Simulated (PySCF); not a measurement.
# M06-L/cc-pVDZ run of SCl2O2 (sulfuryl chloride)

Aim: the vertical ionisation energy of SCl2O2 (sulfuryl chloride) at M06-L/cc-pVDZ, from 2 runs. The job is set up through a Python script.

The calculation is run with PySCF 2.14.0.

2 further runs of the same task are left out: 1 that didn't finish, 1 set aside as unsound or not needed.

**Experimental background.**

From NIST CCCBDB, for the gas: dipole moment 1.81 D.

The runs below are set against these values where they give the same quantity.

## 1. The molecule

SCl2O2: 5 atoms, total charge 0, spin state singlet. As SMILES, `O=S(=O)(Cl)Cl`. Geometry: relaxed at PBE0-D4/def2-TZVP.

Bond lengths: O1–S2 1.415 Å, S2–O3 1.416 Å, S2–Cl4 2.013 Å, S2–Cl5 2.013 Å. Angles: O1–S2–O3 123.0°, O1–S2–Cl4 107.8°, O1–S2–Cl5 107.8°, O3–S2–Cl4 107.8°, O3–S2–Cl5 107.8°, Cl4–S2–Cl5 100.5°.

## 2. The energy at M06-L/cc-pVDZ

input.py reads:

```python
# O=S(=O)(Cl)Cl
from pyscf import gto, dft

mol = gto.Mole()
mol.atom = '''
O    0.866100   0.300300  -1.246600
S   -0.068500   0.126800  -0.197800
O   -1.381700   0.653700  -0.241000
Cl  -0.209600  -1.845200   0.179900
Cl   0.793700   0.764400   1.505600
'''
mol.verbose = 3
mol.basis = 'cc-pvdz'
mol.charge = 0
mol.max_memory = 1860
mol.build()

myscf = dft.RKS(mol, xc='m06-l')
myscf.grids.level = 5
myscf.conv_tol = 1e-10
myscf.kernel()
if not myscf.converged:
    myscf = myscf.newton().run(myscf.mo_coeff, myscf.mo_occ)

energy = myscf.e_tot
print('Final energy', energy)
```

The run is started by

```console
$ OMP_NUM_THREADS=1 python input.py
```

Standard output:

```text
converged SCF energy = -1468.95462598933
Final energy -1468.9546259893273
```

Run time: 34 s. Hardware: 1 thread of Arm Neoverse V1, shared host; peak memory 0.43 GiB.

## 3. The doublet cation at the same level

input.py reads:

```python
from pyscf import gto, dft

mol = gto.M(
    atom=[
    ('O', (0.866100, 0.300300, -1.246600)),
    ('S', (-0.068500, 0.126800, -0.197800)),
    ('O', (-1.381700, 0.653700, -0.241000)),
    ('Cl', (-0.209600, -1.845200, 0.179900)),
    ('Cl', (0.793700, 0.764400, 1.505600)),
],
    max_memory=1860,
    charge=1,
    spin=1,
    verbose=3,
    basis='cc-pvdz',
)

ks = dft.UKS(mol, xc='m06-l')
ks.grids.level = 5
ks.conv_tol = 1e-10
ks.kernel()
if not ks.converged:
    ks = ks.newton().run(ks.mo_coeff, ks.mo_occ)

etot = ks.e_tot
print('E(%s) = %.9f' % ('M06-L', etot))
```

The run is started by

```console
$ OMP_NUM_THREADS=1 python input.py
```

Standard output:

```text
WARN: HOMO -0.342340431830403 >= LUMO -0.342340431830402

WARN: HOMO -0.407072198770421 >= LUMO -0.406184508935413

converged SCF energy = -1468.52065423797  <S^2> = 0.75537479  2S+1 = 2.0053676
E(M06-L) = -1468.520654238
```

Wall time 92 s (1 thread of Arm Neoverse V1, shared host); peak memory 0.48 GiB.

## 4. Outcome

At M06-L/cc-pVDZ:

```
                                          quantity           value
                      singlet SCl2O2: total energy  -1468.95463 Eh
                     singlet SCl2O2: dipole moment          1.18 D
                       singlet SCl2O2: HOMO energy        -8.60 eV
                       singlet SCl2O2: LUMO energy        -3.74 eV
                     singlet SCl2O2: HOMO–LUMO gap         4.85 eV
                      doublet cation: total energy  -1468.52065 Eh
doublet cation: HOMO energy (highest over α and β)       -15.07 eV
 doublet cation: LUMO energy (lowest over α and β)       -14.98 eV
                              doublet cation: ⟨S²⟩           0.755
vertical ionisation energy (to the doublet cation)       11.809 eV
```

In words: Removing an electron at fixed nuclei costs 11.81 eV (272 kcal/mol). The negative HOMO energy of the first species, 8.60 eV, lies 3.21 eV below that difference. At M06-L/cc-pVDZ: Experiment gives 1.81 D for the dipole moment (NIST CCCBDB), so the computed value is 0.63 D (35 %) too low.
